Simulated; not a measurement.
System: rock-salt SrS. Method: PBE-D3(BJ) (PAW).

Settings: plane-wave cutoff 520 eV, 10×10×10 k mesh, Fermi–Dirac smearing 0.01 eV, scalar-relativistic PAW data made under PBE.

A third-order Birch–Murnaghan fit to the energies gives V0 = 26.781 Å³/atom, B0 = 52.5 GPa, B′ = 4.3.

```json
[
 {"V (Å³/atom)": "25.174", "P (GPa)": "[?]"},
 {"V (Å³/atom)": "25.709", "P (GPa)": "2.34"},
 {"V (Å³/atom)": "26.245", "P (GPa)": "1.11"},
 {"V (Å³/atom)": "26.780", "P (GPa)": "0.00"},
 {"V (Å³/atom)": "27.316", "P (GPa)": "[?]"},
 {"V (Å³/atom)": "27.852", "P (GPa)": "[?]"},
 {"V (Å³/atom)": "28.387", "P (GPa)": "[?]"}
]
```

Task: Estimate the withheld pressures from this fit; the answers are the runs' own values.

Result: 
- 25.174, P (GPa): 3.71
- 27.316, P (GPa): -0.99
- 27.852, P (GPa): -1.89
- 28.387, P (GPa): -2.70

The formula P = (3/2) B0 (x^(7/3) − x^(5/3)) [1 + (3/4)(B′ − 4)(x^(2/3) − 1)] with x = V0/V meets the computed pressures within 0.01 GPa when these rounded values are put in.

Measured, for comparison: equilibrium volume per atom 27.32 Å³/atom (temperature not stated, no zero-point or thermal correction; as tabulated in Roshan et al. (2021), arXiv:2110.13857). Computed (rounded) less measured: equilibrium volume per atom -2.0 %. A static lattice is as a rule a little smaller and stiffer than an uncorrected measurement, which narrows the difference in the equilibrium volume per atom and would widen misses of the other sign.

Static lattice: no zero-point or thermal effects.

The program is a first-principles code.
